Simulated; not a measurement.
# C₂H₃Cl₃: single points with varied inputs, part 2 of 2

Gaussian basis; the settings change from run to run. The steps go on from the part before.

**7. BHLYP/6-31++G****

Set apart from the defaults: unrestricted orbitals, atoms shaken by 0.15 Å, density fitting with cc-pVTZ-jkfit, finite nuclei, D3(BJ) with three-body dispersion.

The input, in.yaml:

```yaml
crystal:
  periodic: [false, false, false]
  atoms:
    - {symbol: Cl, position_ang: [-1.658287, -1.031342, 0.981935]}
    - {symbol: C, position_ang: [-0.514418, 0.202240, -0.251536]}
    - {symbol: C, position_ang: [0.643909, -0.348273, -0.236535]}
    - {symbol: Cl, position_ang: [1.346907, -0.134214, 1.236939]}
    - {symbol: Cl, position_ang: [1.456052, 0.980473, -1.000386]}
    - {symbol: H, position_ang: [-1.125435, 0.307625, -0.906712]}
    - {symbol: H, position_ang: [-0.918132, 1.063093, 0.527323]}
    - {symbol: H, position_ang: [0.833642, -1.458972, -0.539962]}
basis:
  gaussian: {orbitals: "6-31++G**", fitting: {mean_field: cc-pVTZ-jkfit}, nuclear_model: gaussian}
magnetization: {spin_polarized: true, initial_magnetization: 0}
hamiltonian: {xc: {name: BHLYP}, dispersion: d3bjatm}
```

Run with:

```console
$ dft run in.yaml --threads 4 --pin off --events-out ev --progress --plain --max-ram 10444MiB
```

Standard output:

```text
Functional definition: BHLYP
  name "BHLYP"
  cite "Becke, J. Chem. Phys. 98, 1372 (1993) doi:10.1063/1.464304"
  cite "Becke, Phys. Rev. A 38, 3098 (1988) doi:10.1103/PhysRevA.38.3098"
  cite "Lee, Yang & Parr, Phys. Rev. B 37, 785 (1988) doi:10.1103/PhysRevB.37.785"
  parameter a = 0.5
  exchange = (1 - a)*b88_x + a*exact_x
  correlation = lyp_c
611 factors; integrals over basis functions are off by at most 2.6e-1 eV
mean field evaluation 1: about -39680.3936 eV, gradient 2.5e1 eV
mean field evaluation 2: about -39680.2210 eV, gradient 2.6e1 eV
mean field evaluation 4: about -39683.4363 eV, gradient 1.1e0 eV
mean field evaluation 8: about -39683.4445 eV, gradient 2.4e-2 eV
mean field -39683.44446452 eV, -1458.3396856663 hartree, gradient 2.3e-5 eV, S^2 0.000000; 0 other end points of the search recorded, 0 dependent functions left out
reference -39683.44466848 eV, -1458.3396931619 hartree; 33, 33 occupied and 92, 92 virtual orbitals, 611 factors
Total energy: -39683.80911481 eV, -1458.3530863172 hartree
```

It took 3.4 s on 4 threads of Arm Neoverse V1, shared host; peak memory 0.3 GiB.

⟨S²⟩ 0.000.

**8. PBE-QIDH/pcseg-2**

This run has atoms shaken by 0.08 Å, finite nuclei, the search for lower states set to off.

The input, in.yaml:

```yaml
crystal:
  periodic: [false, false, false]
  atoms:
    - {symbol: Cl, position_ang: [-1.589102, -1.023025, 0.849274]}
    - {symbol: C, position_ang: [-0.676079, 0.271490, 0.130979]}
    - {symbol: C, position_ang: [0.663291, -0.225922, -0.108251]}
    - {symbol: Cl, position_ang: [1.602182, -0.169177, 1.449795]}
    - {symbol: Cl, position_ang: [1.367135, 0.954065, -1.261538]}
    - {symbol: H, position_ang: [-1.137857, 0.326525, -0.988003]}
    - {symbol: H, position_ang: [-0.977659, 1.031328, 0.679556]}
    - {symbol: H, position_ang: [0.924380, -0.903246, -0.545903]}
basis:
  gaussian: {orbitals: pcseg-2, nuclear_model: gaussian}
hamiltonian: {xc: {name: PBE-QIDH}}
scf: {lower_state_search: off}
output: {forces: true}
```

The command is unchanged.

Standard output, shortened:

```text
Functional definition: PBE-QIDH
  name "PBE-QIDH"
  cite "Brémond, Sancho-García, Pérez-Jiménez & Adamo, J. Chem. Phys. 141, 031101 (2014) doi:10.1063/1.4890314"
  cite "Perdew, Burke & Ernzerhof, Phys. Rev. Lett. 77, 3865 (1996) doi:10.1103/PhysRevLett.77.3865"
[...]
1247 factors; integrals over basis functions are off by at most 9.6e-4 eV
[...]
mean field -39659.02839278 eV, -1457.4424115797 hartree, gradient 7.6e-6 eV, S^2 0.000000; 0 other end points of the search recorded, 0 dependent functions left out
17 core orbitals not correlated: weight in the atoms' cores, before any rotation towards them, 1.000 or more for the frozen orbitals, at most 0.000 for the correlated occupied ones
reference -39659.02840415 eV, -1457.4424119975 hartree; 16, 16 occupied and 171, 171 virtual orbitals, 1247 factors
second order -27.00090464 eV of doubles, -0.00000000 eV of singles
[...]
Total energy: -39668.02870569 eV, -1457.7731669787 hartree
Atom 0 at    -1.589102    -1.023025     0.849274 Å, force    -0.885875    -1.287910     0.774160 eV/Å
Atom 1 at    -0.676079     0.271490     0.130979 Å, force    -2.423638    -5.083520    -6.461686 eV/Å
Atom 2 at     0.663291    -0.225922    -0.108251 Å, force    -1.459949    16.199743     9.471081 eV/Å
Atom 3 at     1.602182    -0.169177     1.449795 Å, force    -0.362453    -0.308503    -0.806295 eV/Å
Atom 4 at     1.367135     0.954065    -1.261538 Å, force     0.476684     0.655995    -0.116682 eV/Å
Atom 5 at    -1.137857     0.326525    -0.988003 Å, force     0.963055     0.397608     2.848000 eV/Å
Atom 6 at    -0.977659     1.031328     0.679556 Å, force     0.217167     4.159250     2.203503 eV/Å
Atom 7 at     0.924380    -0.903246    -0.545903 Å, force     3.475010   -14.732664    -7.912080 eV/Å
Dipole moment:    -0.174995     0.058408    -0.205861 e Å
Checks for a lower state left out: starts, cluster_reference, orbital_swaps, neighbouring_geometries, increment
```

Run time: 14 s. Hardware: 4 threads of Arm Neoverse V1, shared host; peak memory 0.65 GiB.

Largest force 18.822 eV/Å, dipole 1.33 D.

**9. r2SCANh/cc-pVTZ**

This run has D3(BJ) dispersion, high accuracy, the search for lower states set to full.

The input, in.yaml:

```yaml
crystal:
  periodic: [false, false, false]
  atoms:
    - {symbol: Cl, position_ang: [-1.676151, -1.046986, 0.874770]}
    - {symbol: C, position_ang: [-0.760203, 0.199803, 0.011567]}
    - {symbol: C, position_ang: [0.694440, -0.183744, -0.121577]}
    - {symbol: Cl, position_ang: [1.509780, -0.230195, 1.442576]}
    - {symbol: Cl, position_ang: [1.472642, 0.987944, -1.205528]}
    - {symbol: H, position_ang: [-1.194325, 0.300026, -0.982129]}
    - {symbol: H, position_ang: [-0.857602, 1.138680, 0.554106]}
    - {symbol: H, position_ang: [0.811409, -1.165528, -0.573786]}
basis:
  gaussian: {orbitals: cc-pVTZ}
hamiltonian: {xc: {name: r2SCANh}, dispersion: d3bj}
accuracy: high
scf: {lower_state_search: full}
```

Same command.

Standard output, shortened:

```text
Warning: the engine holds no damping parameters fitted to this dispersion correction and functional, so the run takes those fitted to r2scanh beside the three-body term, which d3bj leaves out (hamiltonian.dispersion, under Limitations)
Functional definition: r2SCANh
  name "r2SCANh"
  cite "Bursch, Neugebauer, Ehlert & Grimme, J. Chem. Phys. 156, 134105 (2022) doi:10.1063/5.0086040"
  cite "Furness, Kaplan, Ning, Perdew & Sun, J. Phys. Chem. Lett. 11, 8208 (2020) doi:10.1021/acs.jpclett.0c02405"
  cite "Furness, Kaplan, Ning, Perdew & Sun, J. Phys. Chem. Lett. 11, 9248 (2020) doi:10.1021/acs.jpclett.0c03077"
  parent r2scan
[...]
3541 factors; integrals over basis functions are off by at most 3.5e-9 eV
[...]
mean field -39689.41999571 eV, -1458.5592823874 hartree, gradient 3.7e-8 eV, S^2 0.000000; 0 other end points of the search recorded, 0 dependent functions left out
reference -39689.41999633 eV, -1458.5592824101 hartree; 33, 33 occupied and 171, 171 virtual orbitals, 3541 factors
Total energy: -39689.48984608 eV, -1458.5618493410 hartree
```

Wall time 25 s (4 threads of Arm Neoverse V1, shared host); peak memory 1.3 GiB.

**10. SVWN5/def2-TZVPD**

Set apart from the defaults: atoms shaken by 0.03 Å, finite nuclei, the search for lower states set to full.

The input, in.yaml:

```yaml
crystal:
  periodic: [false, false, false]
  atoms:
    - {symbol: Cl, position_ang: [-1.670974, -1.026828, 0.916329]}
    - {symbol: C, position_ang: [-0.743692, 0.243454, -0.017612]}
    - {symbol: C, position_ang: [0.740475, -0.203154, -0.087872]}
    - {symbol: Cl, position_ang: [1.538785, -0.200603, 1.417602]}
    - {symbol: Cl, position_ang: [1.499462, 0.928433, -1.198179]}
    - {symbol: H, position_ang: [-1.203369, 0.294559, -0.964394]}
    - {symbol: H, position_ang: [-0.839737, 1.141169, 0.576371]}
    - {symbol: H, position_ang: [0.850291, -1.222441, -0.564563]}
basis:
  gaussian: {orbitals: def2-TZVPD, nuclear_model: gaussian}
hamiltonian: {xc: {name: SVWN5}}
scf: {lower_state_search: full}
output: {forces: true}
```

The command is unchanged.

Standard output, shortened:

```text
Functional definition: SVWN5
  name "SVWN5"
  cite "Dirac, Proc. Camb. Phil. Soc. 26, 376 (1930) doi:10.1017/S0305004100016108"
  cite "Slater, Phys. Rev. 81, 385 (1951) doi:10.1103/PhysRev.81.385"
  cite "Vosko, Wilk & Nusair, Can. J. Phys. 58, 1200 (1980) doi:10.1139/p80-159"
[...]
1341 factors; their error is unknown
[...]
mean field -39552.38316701 eV, -1453.5232718194 hartree, gradient 3.2e-5 eV, S^2 0.000000; 0 other end points of the search recorded, 0 dependent functions left out
[...]
reference -39552.38324222 eV, -1453.5232745833 hartree; 33, 33 occupied and 206, 206 virtual orbitals, 1341 factors
Total energy: -39552.38324222 eV, -1453.5232745833 hartree
Atom 0 at    -1.670974    -1.026828     0.916329 Å, force     0.386793     0.534782    -0.442707 eV/Å
Atom 1 at    -0.743692     0.243454    -0.017612 Å, force     1.300920    -2.008024     2.150297 eV/Å
Atom 2 at     0.740475    -0.203154    -0.087872 Å, force    -1.491428    -0.394271    -1.364298 eV/Å
Atom 3 at     1.538785    -0.200603     1.417602 Å, force     0.240178    -0.064558     0.950755 eV/Å
Atom 4 at     1.499462     0.928433    -1.198179 Å, force     0.264102     0.373879    -0.387046 eV/Å
Atom 5 at    -1.203369     0.294559    -0.964394 Å, force    -0.480522     0.180713    -1.483101 eV/Å
Atom 6 at    -0.839737     1.141169     0.576371 Å, force     0.036040     0.645362     0.101900 eV/Å
Atom 7 at     0.850291    -1.222441    -0.564563 Å, force    -0.256082     0.732116     0.474198 eV/Å
Dipole moment:    -0.056569     0.063225    -0.202161 e Å
```

It took 2.9 s on 4 threads of Arm Neoverse V1, shared host; peak memory 0.35 GiB.

Largest force 3.217 eV/Å, dipole 1.05 D.

**11. All runs side by side**

```
              level  charge  multiplicity               geometry  functions  energy (eV)   time
  B3LYP/aug-cc-pVDZ       0             1                relaxed        154   -39692.858  3.6 s
 wB97M-V/def2-mTZVP       0             1                 shaken        113   -39685.415  8.5 s
  PBEsol/cc-pVTZ-DK       0             1  relaxed, point charge        204   -39726.654   15 s
PBE0-DH/def2-mTZVPP       0             1                 shaken        134   -39670.091   21 s
      wB97X-V/6-31G       0             3                relaxed         63   -39673.897   18 s
    BHLYP/6-31++G**       0             1                 shaken        125   -39683.809  3.4 s
   PBE-QIDH/pcseg-2       0             1                 shaken        204   -39668.029   14 s
    r2SCANh/cc-pVTZ       0             1                relaxed        204   -39689.490   25 s
   SVWN5/def2-TZVPD       0             1                 shaken        239   -39552.383  2.9 s
```

**12. What came out**

The summary covers parts 1 to 2.

| quantity | value |
| --- | --- |
| runs | 9 |
| quickest | SVWN5/def2-TZVPD, 2.9 s |
| slowest | r2SCANh/cc-pVTZ, 25 s |
| spread of total energies, same state and geometry | 3.4 eV |

What this shows: Run time spans a factor of 9, from SVWN5/def2-TZVPD to r2SCANh/cc-pVTZ. The jobs differ in tasks and options as well as level. 
